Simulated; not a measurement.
According to DFT-PBEsol with PAW potentials, RuO2 in the rutile structure (P4_2/mnm) relaxes to a = 4.467 Å, c = 3.093 Å. Ru has 6 nearest neighbours from 1.93 Å (octahedral); O has 3 nearest neighbours from 1.93 Å (trigonal planar). Its formation energy from the elements is -1.06 eV/atom, with no fitted shifts.

Electronic character: metallic (no gap). Gap from PBEsol with spin–orbit coupling: none (metallic).

An equation-of-state fit gives a bulk modulus of 277 GPa. The relaxed-ion elastic constants in GPa are C11 = 313, C12 = 267, C13 = 220, C33 = 569, C44 = 115, C66 = 235. The elastic constants imply a Debye temperature near 567 K. The highest mode at Γ lies at 711 cm⁻¹.

Measured, for comparison: a (Å) 4.497 [room temperature; as given in Zenji Hiroi, Progress in Solid State Chemistry (2015), arXiv:1503.02262] against 4.467; c (Å) 3.105 [room temperature; as given in Zenji Hiroi, Progress in Solid State Chemistry (2015), arXiv:1503.02262] against 3.093; B₀ (GPa) 270 [room temperature; as given in YANLING LI, ZHI ZENG, International Journal of Modern Physics C (2008), arXiv:0807.3251] against 277. The calculation is for a static lattice.

The cell was relaxed with PBEsol under the symmetry of its start. The run is not spin-polarised. As this level gives no gap, shear constants depend on the k-mesh and smearing (Fermi–Dirac, 0.1 eV here). As this level gives no gap, phonon frequencies hold no LO–TO term and depend on the k-mesh and smearing (Fermi–Dirac, 0.1 eV here). The references are the lowest solids computed at this level, not always the standard phases (solids in place of the gases). Scalar-relativistic: spin–orbit coupling is off unless named, which matters more the heavier the elements.

Potentials: the earlier of the program's two PAW sets. The files were generated under PBE; for other functionals the program regenerates the frozen cores, and for LDA and PBEsol the local potential too.
